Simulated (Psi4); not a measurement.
# CAM-B3LYP/def2-TZVP run of OCS (carbonyl sulfide)

What is the vertical ionisation energy of OCS (carbonyl sulfide) at CAM-B3LYP/def2-TZVP? 

Program for the calculation: Psi4 1.11.

4 further runs of the same task are left out: 1 that didn't finish, 3 set aside as unsound or not needed.

**What was measured.**

From NIST CCCBDB, for the gas: dipole moment 0.71 D.

The results are compared with them further down.

## (1) The structure to begin with

The species is OCS (3 atoms), meant as a singlet with charge 0. As SMILES, `O=C=S`. The coordinates come from a PBE0-D4/def2-TZVP relaxation.

Bond lengths: O1–C2 1.152 Å, C2–S3 1.558 Å. Angles: O1–C2–S3 180.0°.

## (2) Energy and gradient at CAM-B3LYP/def2-TZVP

input.inp reads:

```
memory 2200 MB

molecule m {
  O      0.921990     0.684410     0.582150
  C      0.096740     0.071800     0.061080
  S     -1.018720    -0.756210    -0.643230
  symmetry c1
}

set globals {
  puream true
  e_convergence 1e-09
  d_convergence 1e-08
  scf_type pk
  dft_radial_points 99
  dft_spherical_points 590
}

energy_value, wavefunction = gradient("cam-b3lyp/def2-TZVP", return_wfn=True)
oeprop(wavefunction, "MAYER_INDICES", "DIPOLE", "MULLIKEN_CHARGES")
```

Launch:

```console
$ psi4 -i input.inp -o input.out -n 1
```

input.out:

```text
Psi4 1.11 release

gradient() will perform analytic gradient computation.

   => Loading Basis Set <=

    Name: DEF2-TZVP
    Role: ORBITAL
    Keyword: BASIS

         ---------------------------------------------------------
                                   SCF
                              RKS Reference
                        1 Threads,   2098 MiB Core
         ---------------------------------------------------------

  ==> Geometry <==

    Molecular point group: c1
    Full point group: C_inf_v

    Geometry (in Angstrom), charge = 0, multiplicity = 1:

       Center              X                  Y                   Z               Mass
    ------------   -----------------  -----------------  -----------------  -----------------
         O           -0.000013849669     0.000004121931     1.675378928447    15.994914619570
         C           -0.000013849669     0.000004121931     0.523058435051    12.000000000000
         S            0.000012126843    -0.000003609185    -1.034472992261    31.972071174400

  Running in c1 symmetry.

  Rotational constants: A = ************  B =      0.20460  C =      0.20460 [cm^-1]
  Rotational constants: A = ************  B =   6133.72182  C =   6133.72182 [MHz]
  Nuclear repulsion =   79.654995893813847

  Charge       = 0
  Multiplicity = 1
  Electrons    = 30
  Nalpha       = 15
  Nbeta        = 15

  ==> Algorithm <==

  SCF Algorithm Type is PK.
  DIIS enabled.
  MOM disabled.
  Fractional occupation disabled.
  Guess Type is SAD.
  Energy threshold   = 1.00e-09
  Density threshold  = 1.00e-08
  Integral threshold = 1.00e-12

  ==> Primary Basis <==

  Basis Set: DEF2-TZVP
    Blend: DEF2-TZVP
    Number of shells: 35
    Number of basis functions: 99
    Number of Cartesian functions: 114
    Spherical Harmonics?: true
    Max angular momentum: 3

  ==> DFT Potential <==

   => LibXC <=

    Version 7.1.2

   => Composite Functional: CAM-B3LYP <=

    CAM-B3LYP Hyb-GGA Exchange-Correlation Functional

    Deriv               =              1
    GGA                 =           TRUE
    Meta                =          FALSE

    Exchange Hybrid     =           TRUE
    MP2 Hybrid          =          FALSE

   => Exchange Functionals <=

    0.3500         Becke 88 [omega = 0.3300]
    0.4600   Short-range recipe for B88 functional - erf [omega = 0.3300]

   => Exact (HF) Exchange <=

    0.4600            HF,LR [omega = 0.3300]
    0.1900               HF

   => Correlation Functionals <=

    0.1900   Vosko, Wilk & Nusair (VWN5)
    0.8100   Lee, Yang & Parr

   => LibXC Density Thresholds  <==

    XC_HYB_GGA_XC_CAM_B3LYP:  1.00E-14

   => Molecular Quadrature <=

    Radial Scheme          =       TREUTLER
    Pruning Scheme         =           NONE
    Nuclear Scheme         =       TREUTLER

    Blocking Scheme        =         OCTREE
    BS radius alpha        =              1
    Pruning alpha          =              1
    Radial Points          =             99
    Spherical Points       =            590
    Total Points           =         165482
    Total Blocks           =           1295
    Max Points             =            255
    Max Functions          =             97
    Weights Tolerance      =       1.00E-15

  ==> Integral Setup <==

  Using in-core PK algorithm.
   Calculation information:
      Number of atoms:                   3
      Number of AO shells:              35
      Number of primitives:             67
      Number of atomic orbitals:       114
      Number of basis functions:        99

      Integral cutoff                 1.00e-12
      Number of threads:                 1

  Performing in-core PK
  Using 36761175 doubles for integral storage.
  We computed 182851 shell quartets total.
  Whereas there are 198765 unique shell quartets.

  Computing range-separated integrals for PK
  We computed 182851 wK shell quartets total.
  Whereas there are 198765 wK unique shell quartets.

  ==> DiskJK: Disk-Based J/K Matrices <==

    J tasked:                  Yes
    K tasked:                  Yes
    wK tasked:                 Yes
    Omega:               3.300E-01
    Memory [MiB]:             1173
    Schwarz Cutoff:          1E-12

  Cached 100.0% of DFT collocation blocks in 0.391 [GiB].

  Minimum eigenvalue in the overlap matrix is 7.4308669350E-04.
  Reciprocal condition number of the overlap matrix is 1.4179840027E-04.
    Using symmetric orthogonalization.

  ==> Pre-Iterations <==

  SCF Guess: Superposition of Atomic Densities via on-the-fly atomic UHF (no occupation information).

   -------------------------
    Irrep   Nso     Nmo
   -------------------------
     A         99      99
   -------------------------
    Total      99      99
   -------------------------

  ==> Iterations <==

                        Total Energy        Delta E     RMS |[F,P]|

   @RKS iter SAD:  -511.11328252099855   -5.11113e+02   0.00000e+00
   @RKS iter   1:  -511.46197949495740   -3.48697e-01   5.86466e-03 DIIS/ADIIS
   @RKS iter   2:  -511.29353209654005    1.68447e-01   8.66435e-03 DIIS/ADIIS
   @RKS iter   3:  -511.55791904242500   -2.64387e-01   1.55391e-03 DIIS/ADIIS
   @RKS iter   4:  -511.56621539639679   -8.29635e-03   1.54966e-04 DIIS/ADIIS
   @RKS iter   5:  -511.56631436898635   -9.89726e-05   6.54262e-05 DIIS
   @RKS iter   6:  -511.56633434015907   -1.99712e-05   2.49364e-05 DIIS
   @RKS iter   7:  -511.56633778150160   -3.44134e-06   5.56118e-06 DIIS
   @RKS iter   8:  -511.56633798524052   -2.03739e-07   6.87102e-07 DIIS
   @RKS iter   9:  -511.56633798895052   -3.71000e-09   1.17407e-07 DIIS
   @RKS iter  10:  -511.56633798905733   -1.06809e-10   3.55771e-08 DIIS
   @RKS iter  11:  -511.56633798906324   -5.91172e-12   2.49431e-09 DIIS
  Energy and wave function converged.

  ==> Post-Iterations <==

   Electrons on quadrature grid:
      Ntotal   =   29.9999999940 ; deviation = -5.966e-09

    Orbital Energies [Eh]
    ---------------------

    Doubly Occupied:

       1A    -88.962328     2A    -19.288911     3A    -10.415018
       4A     -8.041510     5A     -6.005530     6A     -5.999238
       7A     -5.999238     8A     -1.231674     9A     -0.909411
      10A     -0.628236    11A     -0.557846    12A     -0.557846
      13A     -0.543050    14A     -0.365436    15A     -0.365436

    Virtual:

      16A      0.012517    17A      0.012517    18A      0.077510
      19A      0.133288    20A      0.183013    21A      0.242373
      22A      0.242373    23A      0.329670    24A      0.340910
      25A      0.340910    26A      0.375680    27A      0.375680
      28A      0.439232    29A      0.503646    30A      0.503646
      31A      0.582590    32A      0.595285    33A      0.595285
      34A      0.712952    35A      0.712952    36A      0.764833
      37A      0.867014    38A      0.947052    39A      1.152040
      40A      1.152040    41A      1.231478    42A      1.427231
      43A      1.427231    44A      1.433207    45A      1.491343
      46A      1.491343    47A      1.531471    48A      1.531471
      49A      1.531483    50A      1.531483    51A      1.576959
      52A      1.703170    53A      1.703170    54A      1.837414
      55A      1.837414    56A      1.842177    57A      1.842177
      58A      1.871960    59A      2.032720    60A      2.032720
      61A      2.324176    62A      2.324176    63A      2.335176
      64A      2.386963    65A      2.675922    66A      2.675922
      67A      2.704080    68A      2.932227    69A      2.932227
      70A      2.941661    71A      2.941661    72A      3.040472
      73A      3.040472    74A      3.063431    75A      3.254349
      76A      3.254349    77A      3.419063    78A      3.867147
      79A      3.867147    80A      3.992075    81A      4.754390
      82A      5.163632    83A      5.163632    84A      5.560970
      85A      5.560970    86A      6.311825    87A      6.311825
      88A      6.423176    89A      6.423176    90A      6.546548
      91A      6.791764    92A      6.791764    93A      7.142297
      94A      8.909571    95A      8.909571    96A      9.407209
      97A     20.615297    98A     22.710201    99A     43.808303

    Final Occupation by Irrep:
              A
    DOCC [    15 ]
    NA   [    15 ]
    NB   [    15 ]

  @RKS Final Energy:  -511.56633798906324

   => Energetics <=

    Nuclear Repulsion Energy =             79.6549958938138474
    One-Electron Energy =                -862.0266858695972587
    Two-Electron Energy =                 300.7509438731744353
    DFT Exchange-Correlation Energy =     -29.9455918864542987
    Empirical Dispersion Energy =           0.0000000000000000
    VV10 Nonlocal Energy =                  0.0000000000000000
    Total Energy =                       -511.5663379890632427

Computation Completed

Properties will be evaluated at   0.000000,   0.000000,   0.000000 [a0]

Properties computed using the SCF density matrix

 Multipole Moments:

 ------------------------------------------------------------------------------------
     Multipole            Electronic (a.u.)      Nuclear  (a.u.)        Total (a.u.)
 ------------------------------------------------------------------------------------

 L = 1.  Multiply by 2.5417464519 to convert [e a0] to [Debye]
 Dipole X            :         -0.0000011            0.0000003           -0.0000009
 Dipole Y            :          0.0000003           -0.0000001            0.0000003
 Dipole Z            :         -0.2669005           -0.0192484           -0.2861489
 Magnitude           :                                                    0.2861489

 ------------------------------------------------------------------------------------

	total time  =         10 seconds =       0.17 minutes

         ------------------------------------------------------------
                                   SCF GRAD
         ------------------------------------------------------------

  ==> Geometry <==

    Molecular point group: c1
    Full point group: C_inf_v

    Geometry (in Angstrom), charge = 0, multiplicity = 1:

       Center              X                  Y                   Z               Mass
    ------------   -----------------  -----------------  -----------------  -----------------
         O           -0.000013849669     0.000004121931     1.675378928447    15.994914619570
         C           -0.000013849669     0.000004121931     0.523058435051    12.000000000000
         S            0.000012126843    -0.000003609185    -1.034472992261    31.972071174400

  Nuclear repulsion =   79.654995893813847

  ==> Basis Set <==

  Basis Set: DEF2-TZVP
    Blend: DEF2-TZVP
    Number of shells: 35
    Number of basis functions: 99
    Number of Cartesian functions: 114
    Spherical Harmonics?: true
    Max angular momentum: 3

  ==> DirectJKGrad: Integral-Direct SCF Gradients <==

    Gradient:                    1
    J tasked:                  Yes
    K tasked:                  Yes
    wK tasked:                 Yes
    Omega:               3.300E-01
    Integrals threads:           1
    Schwarz Cutoff:          1E-12

  ==> DFT Potential <==

   => LibXC <=

    Version 7.1.2

   => Composite Functional: CAM-B3LYP <=

    CAM-B3LYP Hyb-GGA Exchange-Correlation Functional

    Deriv               =              1
    GGA                 =           TRUE
    Meta                =          FALSE

    Exchange Hybrid     =           TRUE
    MP2 Hybrid          =          FALSE

   => Exchange Functionals <=

    0.3500         Becke 88 [omega = 0.3300]
    0.4600   Short-range recipe for B88 functional - erf [omega = 0.3300]

   => Exact (HF) Exchange <=

    0.4600            HF,LR [omega = 0.3300]
    0.1900               HF

   => Correlation Functionals <=

    0.1900   Vosko, Wilk & Nusair (VWN5)
    0.8100   Lee, Yang & Parr

   => LibXC Density Thresholds  <==

    XC_HYB_GGA_XC_CAM_B3LYP:  1.00E-14

   => Molecular Quadrature <=

    Radial Scheme          =       TREUTLER
    Pruning Scheme         =           NONE
    Nuclear Scheme         =       TREUTLER

    Blocking Scheme        =         OCTREE
    BS radius alpha        =              1
    Pruning alpha          =              1
    Radial Points          =             99
    Spherical Points       =            590
    Total Points           =         165482
    Total Blocks           =           1295
    Max Points             =            255
    Max Functions          =             97
    Weights Tolerance      =       1.00E-15

  -Total Gradient:
     Atom            X                  Y                   Z
    ------   -----------------  -----------------  -----------------
       1        0.000001216668    -0.000000362104     0.006888113328
       2       -0.000002139720     0.000000636823    -0.005515639383
       3        0.000000923128    -0.000000274741    -0.001372537198

	total time  =         11 seconds =       0.18 minutes

Properties will be evaluated at   0.000000,   0.000000,   0.000000 [a0]
OEProp: No title given, name of density matrix used for the following properties is 'SCF density'

 Multipole Moments:

 ------------------------------------------------------------------------------------
     Multipole            Electronic (a.u.)      Nuclear  (a.u.)        Total (a.u.)
 ------------------------------------------------------------------------------------

 L = 1.  Multiply by 2.5417464519 to convert [e a0] to [Debye]
 Dipole X            :         -0.0000011            0.0000003           -0.0000009
 Dipole Y            :          0.0000003           -0.0000001            0.0000003
 Dipole Z            :         -0.2669005           -0.0192484           -0.2861489
 Magnitude           :                                                    0.2861489

 ------------------------------------------------------------------------------------
  Mulliken Charges: (a.u.)
   Center  Symbol    Alpha    Beta     Spin     Total
       1     O     4.05642  4.05642  0.00000 -0.11283
       2     C     2.87159  2.87159  0.00000  0.25682
       3     S     8.07199  8.07199  0.00000 -0.14398

   Total alpha = 15.00000, Total beta = 15.00000, Total charge =  0.00000

  Mayer Bond Indices:

  Irrep: 1 Size: 3 x 3

                 1                   2                   3

    1     0.00000000000000     2.19125011889265     0.23940628443233
    2     2.19125011889265     0.00000000000000     2.10873214096501
    3     0.23940628443233     2.10873214096501     0.00000000000000

  Atomic Valences:

 #  #
 Irrep: 1
      1:    2.430656403324976
      2:    4.299982259857660
      3:    2.348138425397339

    Psi4 run time: 0:00:21.01
```

It took 23 s on 1 thread of AMD EPYC 7B13 (Zen 3), shared host; peak memory 0.89 GiB.

(Continued in part 2 of 2.)
